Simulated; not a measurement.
# CHN2 (quartet): inputs that go wrong at a displaced geometry (v1)

3 inputs are run for CHN2 (quartet) as typed; the log has to tell whether the result can be used and what must change.

Method: the settings change from run to run; program: unnamed code, Gaussian basis.

28 further runs of the same task are left out: 6 for a known fault of the program, 9 that didn't finish, 13 set aside as unsound or not needed.

## (1) The system

The geometry is a PBE0/def2-TZVP stationary point (not a proven minimum) with its atoms shifted at random (size 0.040 Å).

4 atoms, charge 0, spin multiplicity 4.

Atoms are counted from 1 here; the program's logs count them from 0.

Bond lengths: C1–N2 1.324 Å, N2–N3 1.338 Å, N2–H4 1.031 Å. Angles: C1–N2–N3 132.9°, C1–N2–H4 119.0°, N3–N2–H4 108.0°.

## (2) Try 1

Contents of in.yaml:

```yaml
crystal:
  periodic: [false, false, false]
  atoms:
    - {symbol: C, position_ang: [-0.014437, -0.260814, 1.271021]}
    - {symbol: N, position_ang: [-0.015270, 0.309118, 0.076318]}
    - {symbol: N, position_ang: [0.032694, -0.181685, -1.167082]}
    - {symbol: H, position_ang: [-0.070083, 1.337039, 0.012045]}
basis:
  gaussian: {orbitals: cc-pVDZ}
magnetization: {spin_polarized: false, initial_magnetization: 3}
correlation: {active_space: {ras: {orbitals: [6, 3, 35], electrons: 12, max_holes: 2, max_particles: 2}, fixed_orbitals: true}}
output: {forces: true}
```

On the command line:

```console
$ dft run in.yaml --threads 1 --pin off --events-out ev --progress --plain --max-ram 2393MiB
```

The program printed:

```text
Functional definition: HF
  name "HF"
  cite "Fock, Z. Phys. 61, 126 (1930) doi:10.1007/BF01340294"
  parent pbe
  exchange = exact_x
  correlation = 0
450 factors; integrals over basis functions are off by at most 1.3e-3 eV
mean field evaluation 1: about -4002.3949 eV, gradient 1.6e1 eV
mean field evaluation 2: about -4002.3985 eV, gradient 1.6e1 eV
mean field evaluation 4: about -4004.5491 eV, gradient 3.3e0 eV
mean field evaluation 8: about -4004.6752 eV, gradient 2.6e-1 eV
mean field -4004.67562750 eV, -147.1691148441 hartree, gradient 2.4e-6 eV, S^2 3.750000; 0 other end points of the search recorded, 0 dependent functions left out
reference -4004.67562750 eV, -147.1691148441 hartree; 12, 9 occupied and 35, 38 virtual orbitals, 450 factors
Error: 12 electrons in 44 orbitals form no window around the highest filled level of the reference
```

It took 1.4 s on 1 thread of AMD EPYC, shared host.

What is wrong: The run stopped with an error. The electron count of the restricted space is wrong. Fix: count the correlated electrons again.

## (3) Try 2

Contents of in.yaml:

```yaml
crystal:
  periodic: [false, false, false]
  atoms:
    - {symbol: C, position_ang: [-0.014437, -0.260814, 1.271021]}
    - {symbol: N, position_ang: [-0.015270, 0.309118, 0.076318]}
    - {symbol: N, position_ang: [0.032694, -0.181685, -1.167082]}
    - {symbol: H, position_ang: [-0.070083, 1.337039, 0.012045]}
basis:
  gaussian: {orbitals: def2-SVP}
magnetization: {spin_polarized: false, initial_magnetization: 3}
correlation: {active_space: {ras: {orbitals: [6, 3, 35], electrons: 16, max_holes: 2, max_particles: 2}, fixed_orbitals: true}}
scf: {lower_state_search: full}
```

The command is unchanged.

The program printed:

```text
Functional definition: HF
  name "HF"
  cite "Fock, Z. Phys. 61, 126 (1930) doi:10.1007/BF01340294"
  parent pbe
  exchange = exact_x
  correlation = 0
484 factors; integrals over basis functions are off by at most 1.6e-3 eV
mean field evaluation 1: about -3998.5424 eV, gradient 1.6e1 eV
mean field evaluation 2: about -3998.6473 eV, gradient 1.7e1 eV
mean field evaluation 4: about -4000.8740 eV, gradient 3.2e0 eV
mean field evaluation 8: about -4001.0063 eV, gradient 2.2e-1 eV
mean field evaluation 16: about -3992.2499 eV, gradient 2.8e1 eV
mean field evaluation 32: about -3907.3619 eV, gradient 1.0e2 eV
mean field evaluation 64: about -3846.2938 eV, gradient 1.3e2 eV
mean field evaluation 96: about -4000.7999 eV, gradient 3.1e0 eV
mean field evaluation 128: about -3999.9314 eV, gradient 8.3e0 eV
mean field evaluation 160: about -3933.6931 eV, gradient 6.8e1 eV
mean field evaluation 192: about -4001.0067 eV, gradient 1.6e-6 eV
mean field -4001.00665895 eV, -147.0342827368 hartree, gradient 2.6e-6 eV, S^2 3.750000; 7 other end points of the search recorded, 0 dependent functions left out
reference -4001.00665895 eV, -147.0342827368 hartree; 12, 9 occupied and 35, 38 virtual orbitals, 484 factors
Error: 16 electrons in 44 orbitals form no window around the highest filled level of the reference
```

It took 6.5 s on 1 thread of AMD EPYC, shared host.

What is wrong: The run stopped with an error. The electron count of the restricted space is wrong. Fix: count the correlated electrons again.

## (4) Try 3

Contents of in.yaml:

```yaml
crystal:
  periodic: [false, false, false]
  atoms:
    - {symbol: C, position_ang: [-0.014437, -0.260814, 1.271021]}
    - {symbol: N, position_ang: [-0.015270, 0.309118, 0.076318]}
    - {symbol: N, position_ang: [0.032694, -0.181685, -1.167082]}
    - {symbol: H, position_ang: [-0.070083, 1.337039, 0.012045]}
basis:
  gaussian: {orbitals: cc-pVDZ}
magnetization: {spin_polarized: false, initial_magnetization: 3}
correlation: {method: mp2, frozen_orbitals: {C: 9}}
```

Launched as before.

The program printed:

```text
Functional definition: HF
  name "HF"
  cite "Fock, Z. Phys. 61, 126 (1930) doi:10.1007/BF01340294"
  parent pbe
  exchange = exact_x
  correlation = 0
Error: "frozen_orbitals" has no count for N
```

Run time: 0.16 s. Hardware: 1 thread of AMD EPYC, shared host.

**Diagnosis.** The run was refused. The frozen-orbital counts are incomplete or too large. Cure: leave frozen_orbitals out, or give each element a count that its core has.

## (5) How the runs ended

```tsv
try	level	ended	cause	time
1	CISD/cc-pVDZ	stopped by an error	the electron count of the restricted space is wrong	1.4 s
2	CISD/def2-SVP	stopped by an error	the electron count of the restricted space is wrong	6.5 s
3	MP2 on ROHF/cc-pVDZ	refused	the frozen-orbital counts are incomplete or too large	0.16 s
```

2 stopped by an error, 1 refused.
